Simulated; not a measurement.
**Computed properties of BaO**

BaO:
Space group Fm-3m (No. 225); a = 5.4901 Å, b = 5.4901 Å, c = 5.4901 Å, α = 90.00°, β = 90.00°, γ = 90.00°

| atom | site | symmetry | x | y | z |
|---|---|---|---|---|---|
| Ba | 4a | m-3m | 0.0000 | 0.0000 | 0.0000 |
| O | 4b | m-3m | 0.5000 | 0.5000 | 0.5000 |
(The calculation used a cell of 2 atoms; values per cell refer to that cell.)

Space group Fm-3m (No. 225), rock salt; conventional cell a = 5.490 Å, b = 5.490 Å, c = 5.490 Å, α = 90.00°, β = 90.00°, γ = 90.00°.

Method: PBEsol in a plane-wave PAW code. Structure relaxed to zero pressure with the same functional. Other levels are named where they apply.

**Cell and energy**

| Quantity | Value |
|---|---|
| Volume per atom | 20.69 Å³ |
| Density | 6.15 g/cm³ |
| Formation energy from the elements (no fitted shifts) | -2563 meV/atom |

**Electronic structure**

| Property | Result |
|---|---|
| Band gap | 1.84 eV (direct) |
| Valence-band maximum | at X |
| Conduction-band minimum | at X (3 equivalent valleys) |
| Electron effective mass | 0.38, 0.38, 1.2 mₑ (principal values) |
| Electron effective mass with spin–orbit coupling | 0.38, 0.38, 1.2 mₑ (principal values) |
| Hole effective mass | 0.39, 3.5, 3.5 mₑ (principal values) |
| Hole effective mass with spin–orbit coupling | 0.42, 2.3, 2.3 mₑ (principal values) |
| HSE06 gap on the PBEsol cell | 3.22 eV |
| Gap with spin–orbit coupling | 1.80 eV |

**Mechanics**

| Property | Value |
|---|---|
| Bulk modulus (Birch–Murnaghan fit) | 77.5 GPa |
| Pressure derivative B′ | 4.6 |
| Elastic constants (relaxed ions, GPa) | C11 = 134, C12 = 49.1, C44 = 34.4 |
| Mechanical stability | stable (all eigenvalues of C positive) |
| Hill bulk and shear moduli | 77.5 and 37.4 GPa |
| Young's modulus | 96.7 GPa |
| Poisson's ratio | 0.29 |
| Debye temperature from the elastic constants | 298 K |

**Dielectric response**

| Item | Result |
|---|---|
| Electronic dielectric constant ε∞ (DFPT) | 4.28 |
| Born charges (a third of the trace) | Ba +2.78, O -2.78 e |

Measured values beside these (the calculation is for a static lattice, so differences also hold thermal and zero-point effects unless the basis says static lattice):

| quantity | measured | PBEsol | basis and source |
|---|---|---|---|
| gap (eV) | 4.40 | 1.84 (1.80 with spin–orbit coupling); HSE06 3.22 | temperature not stated; as given in arXiv:2211.14644 |
| a (Å) | 5.540 | 5.490 | room temperature; 300 K; as given in Juan A. Santana, Jaron T. Krogel, Paul R. C. Kent et al., The Journal of Chemical Physics (2016), arXiv:1608.06321 |
| B₀ (GPa) | 74.1 | 77.5 | room temperature; 300 K; as given in Juan A. Santana, Jaron T. Krogel, Paul R. C. Kent et al., The Journal of Chemical Physics (2016), arXiv:1608.06321 |
| ε∞ | 3.61 | 4.28 | temperature not stated; as given in Aleksandr Pishtshev, Physica B Condensed Matter (2010), arXiv:1006.0353 |
| K_Hill (GPa) | 75.4 | 77.5 | temperature not stated; as given in Cormac Toher, Corey Oses, Jose J. Plata et al., Physical Review Materials (2017), arXiv:1611.05714 |
| G_Hill (GPa) | 35.4 | 37.4 | temperature not stated; as given in Cormac Toher, Corey Oses, Jose J. Plata et al., Physical Review Materials (2017), arXiv:1611.05714 |
| C11 (GPa) | 126 | 134 | temperature not stated; as given in arXiv:1811.08464 |
| C12 (GPa) | 50.0 | 49.1 | temperature not stated; as given in arXiv:1811.08464 |
| C44 (GPa) | 33.7 | 34.4 | temperature not stated; as given in arXiv:1811.08464 |

The cell was relaxed with PBEsol under the symmetry of its start. The references are the lowest solids computed at this level, not always the standard phases (solids in place of the gases). Scalar-relativistic: spin–orbit coupling is off unless named, which matters more the heavier the elements.

Potentials: the earlier of the program's two PAW sets. The files were generated under PBE; for other functionals the program regenerates the frozen cores, and for LDA and PBEsol the local potential too.
